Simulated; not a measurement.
# Data sheet: GaS (DFT)

GaS:
```cif
data_Ga4S4
_chemical_formula_sum 'Ga4 S4'
_space_group_name_H-M_alt 'P 1'
_space_group_IT_number 1
_cell_length_a 3.62994
_cell_length_b 3.62994
_cell_length_c 17.77670
_cell_angle_alpha 90.000
_cell_angle_beta 90.000
_cell_angle_gamma 120.000
loop_
_space_group_symop_operation_xyz
  'x, y, z'
loop_
_atom_site_label
_atom_site_type_symbol
_atom_site_fract_x
_atom_site_fract_y
_atom_site_fract_z
_atom_site_occupancy
Ga1 Ga 0.33333 0.66667 0.31951 1
Ga2 Ga 0.66667 0.33333 0.68049 1
Ga3 Ga 0.66667 0.33333 0.81951 1
Ga4 Ga 0.33333 0.66667 0.18049 1
S1 S 0.33333 0.66667 0.88043 1
S2 S 0.66667 0.33333 0.11957 1
S3 S 0.66667 0.33333 0.38043 1
S4 S 0.33333 0.66667 0.61957 1
```

Space group P6_3/mmc (No. 194); conventional cell a = b = 3.630 Å, c = 17.777 Å, α = β = 90.00°, γ = 120.00°.

Method: PBE (plane waves, PAW). The cell and atoms are relaxed at this level. Other levels are named where they apply.

**Cell and energy**

```
Item                                                          Result
-----------------------------------------------------  -------------
Volume per atom                                             25.36 Å³
Density                                                   3.33 g/cm³
Formation energy from the elements (no fitted shifts)  -0.66 eV/atom
```

**Electronic structure**

```
Quantity                                                                   Result
----------------------------------------  ---------------------------------------
Band gap                                                       2.02 eV (indirect)
Valence-band maximum                      on the K–Γ line, 81 % of the way from K
Conduction-band minimum                                                      at Γ
Smallest direct gap on the standard path                                  2.06 eV
```

Measured values beside these (the calculation is for a static lattice, so differences also hold thermal and zero-point effects unless the basis says static lattice):

| quantity | measured | PBE | basis and source |
|---|---|---|---|
| gap (eV) | 2.50 | 2.02 (no spin–orbit coupling) | compiled measured gap; kind and temperature not stated; temperature not stated; as given in Manish Kothakonda, Aaron D. Kaplan, Eric B. Isaacs et al., ACS Materials Au (2022), arXiv:2208.02841 |

The PBE relaxation kept the symmetry of its start. The volume lies over 15 % above that of the usual cell of this phase: another minimum, or an error of the functional. A crystal of weakly bound layers computed without a dispersion correction: the cell and the soft elastic constants depend strongly on that. The references are the lowest solids computed at this level, not always the standard phases. Scalar-relativistic: spin–orbit coupling is off unless named, which matters more the heavier the elements.

Potentials: the later of the program's two PAW sets.
